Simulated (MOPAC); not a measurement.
Job for MOPAC: AM1 on CH6Si (SMILES C[SiH3]), a point of a bond scan (R = 2.533 Å).

```
AM1 1SCF PRECISE CHARGE=0 THREADS=1
CH6Si

C     -1.23648686 1    -0.11630014 1     0.01880170 1
Si     1.28487558 1     0.12085143 1    -0.01953749 1
H     -1.68363263 1     0.59555750 1     0.71505463 1
H     -1.52801724 1    -1.12125862 1     0.32947400 1
H     -1.65959714 1     0.06752666 1    -0.97045772 1
H      1.67453657 1     1.48826845 1    -0.44236006 1
H      1.88638283 1    -0.84891094 1    -0.96726841 1
H      1.85366223 1    -0.13007868 1     1.32729575 1
```

It printed:

```
*******************************************************************************
 **                                                                           **
 **                              MOPAC v23.2.5                                **
 **                                                                           **
 *******************************************************************************
 ** MOPAC's Digital Object Identifier: https://doi.org/10.5281/zenodo.6511958 **
 **                                                                           **
 ** Please cite the open-source release paper for use of this MOPAC version:  **
 ** J. E. Moussa and J. J. P. Stewart (2026)                                  **
 ** MOPAC: An open-source semiempirical molecular orbital program             **
 ** J. Open Source Softw., 11(119), 8025, https://doi.org/10.21105/joss.08025 **
 *******************************************************************************

                              AM1 CALCULATION RESULTS

 *******************************************************************************
 *  AM1        - The AM1 Hamiltonian to be used
 *
 *
 *
 *                 CHARGE ON SYSTEM = 0
 *
 *
 *
 *  PRECISE    - TIGHTER CRITERIA TO BE USED
 *  1SCF       - DO 1 SCF AND THEN STOP
 *  THREADS=1  - MULTI-THREADING NOT USED
 *  T=         - A TIME OF 172800.0 SECONDS REQUESTED
 *  DUMP=N     - RESTART FILE WRITTEN EVERY 7200.0 SECONDS REQUESTED
 *******************************************************************************
AM1 1SCF PRECISE CHARGE=0 THREADS=1
 CH6Si

   ATOM   CHEMICAL          X               Y               Z
  NUMBER   SYMBOL      (ANGSTROMS)     (ANGSTROMS)     (ANGSTROMS)

     1       C         -1.23648686  *  -0.11630014  *   0.01880170  *
     2      Si          1.28487558  *   0.12085143  *  -0.01953749  *
     3       H         -1.68363263  *   0.59555750  *   0.71505463  *
     4       H         -1.52801724  *  -1.12125862  *   0.32947400  *
     5       H         -1.65959714  *   0.06752666  *  -0.97045772  *
     6       H          1.67453657  *   1.48826845  *  -0.44236006  *
     7       H          1.88638283  *  -0.84891094  *  -0.96726841  *
     8       H          1.85366223  *  -0.13007868  *   1.32729575  *



          CARTESIAN COORDINATES

    NO.       ATOM           X           Y           Z

     1         C         -1.2365     -0.1163      0.0188
     2        Si          1.2849      0.1209     -0.0195
     3         H         -1.6836      0.5956      0.7151
     4         H         -1.5280     -1.1213      0.3295
     5         H         -1.6596      0.0675     -0.9705
     6         H          1.6745      1.4883     -0.4424
     7         H          1.8864     -0.8489     -0.9673
     8         H          1.8537     -0.1301      1.3273

  H: (AM1): M.J.S. DEWAR ET AL, J. AM. CHEM. SOC. 107 3902-3909 (1985)
  C: (AM1): M.J.S. DEWAR ET AL, J. AM. CHEM. SOC. 107 3902-3909 (1985)
 Si: (AM1): M.J.S.DEWAR, C. JIE, ORGANOMETALLICS, 6, 1486-1490 (1987).

           Empirical Formula: C H6 Si  =     8 atoms



      MOLECULAR POINT GROUP   :   C3v


      RHF CALCULATION, NO. OF DOUBLY OCCUPIED LEVELS = 7


 -------------------------------------------------------------------------------
 AM1 1SCF PRECISE CHARGE=0 THREADS=1
 CH6Si



     1SCF WAS SPECIFIED, SO BFGS WAS NOT USED
     SCF FIELD WAS ACHIEVED


                              AM1 CALCULATION
                                                       MOPAC v23.2.5 Linux




          FINAL HEAT OF FORMATION =         35.99059 KCAL/MOL =     150.58464 KJ/MOL


          COSMO AREA              =        104.67 SQUARE ANGSTROMS
          COSMO VOLUME            =         90.87 CUBIC ANGSTROMS

          IONIZATION POTENTIAL    =          9.991252 EV
          HOMO LUMO ENERGIES (EV) =         -9.991  0.044
          NO. OF FILLED LEVELS    =          7
          MOLECULAR WEIGHT        =         46.1439         POINT GROUP:  C3v

          MOLECULAR DIMENSIONS (Angstroms)

            Atom       Atom       Distance
            H     8    H     5     4.20258
            H     4    H     6     3.62131
            H     3    H     7     3.40997


          SCF CALCULATIONS        =          1





   ATOM   CHEMICAL          X               Y               Z
  NUMBER   SYMBOL      (ANGSTROMS)     (ANGSTROMS)     (ANGSTROMS)

     1       C         -1.23648686  *  -0.11630014  *   0.01880170  *
     2      Si          1.28487558  *   0.12085143  *  -0.01953749  *
     3       H         -1.68363263  *   0.59555750  *   0.71505463  *
     4       H         -1.52801724  *  -1.12125862  *   0.32947400  *
     5       H         -1.65959714  *   0.06752666  *  -0.97045772  *
     6       H          1.67453657  *   1.48826845  *  -0.44236006  *
     7       H          1.88638283  *  -0.84891094  *  -0.96726841  *
     8       H          1.85366223  *  -0.13007868  *   1.32729575  *

                             CARTESIAN COORDINATES

   1    C       -1.236486860    -0.116300140     0.018801700
   2   Si        1.284875580     0.120851430    -0.019537490
   3    H       -1.683632630     0.595557500     0.715054630
   4    H       -1.528017240    -1.121258620     0.329474000
   5    H       -1.659597140     0.067526660    -0.970457720
   6    H        1.674536570     1.488268450    -0.442360060
   7    H        1.886382830    -0.848910940    -0.967268410
   8    H        1.853662230    -0.130078680     1.327295750


           Empirical Formula: C H6 Si  =     8 atoms



      MOLECULAR POINT GROUP   :   C3v


                  EIGENVALUES
 -27.63258 -15.27041 -13.45570 -13.45570 -12.11449 -12.11449  -9.99125   0.04431
   1.63345   1.63345   2.07160   4.73383   4.73383   5.20453


              NET ATOMIC CHARGES AND DIPOLE CONTRIBUTIONS

  ATOM NO.   TYPE          CHARGE      No. of ELECS.   s-Pop       p-Pop
    1          C          -0.308627        4.3086     1.29520     3.01343
    2         Si           0.538471        3.4615     0.91966     2.54187
    3          H           0.069784        0.9302     0.93022
    4          H           0.069784        0.9302     0.93022
    5          H           0.069784        0.9302     0.93022
    6          H          -0.146399        1.1464     1.14640
    7          H          -0.146399        1.1464     1.14640
    8          H          -0.146399        1.1464     1.14640
 DIPOLE           X         Y         Z       TOTAL
 POINT-CHG.    -0.284    -0.027     0.004     0.285
 HYBRID        -0.044    -0.004     0.001     0.045
 SUM           -0.328    -0.031     0.005     0.330


          ATOMIC ORBITAL ELECTRON POPULATIONS

     Atom    s        px        py        pz
    1  C   1.29520   0.98902   1.01210   1.01230
    2 Si   0.91966   0.84968   0.84611   0.84608
    3  H   0.93022
    4  H   0.93022
    5  H   0.93022
    6  H   1.14640
    7  H   1.14640
    8  H   1.14640

 **********************
 *                    *
 * JOB ENDED NORMALLY *
 *                    *
 **********************




 == MOPAC DONE ==
```

The run finished.

Cost: very roughly 0.020 core-seconds.
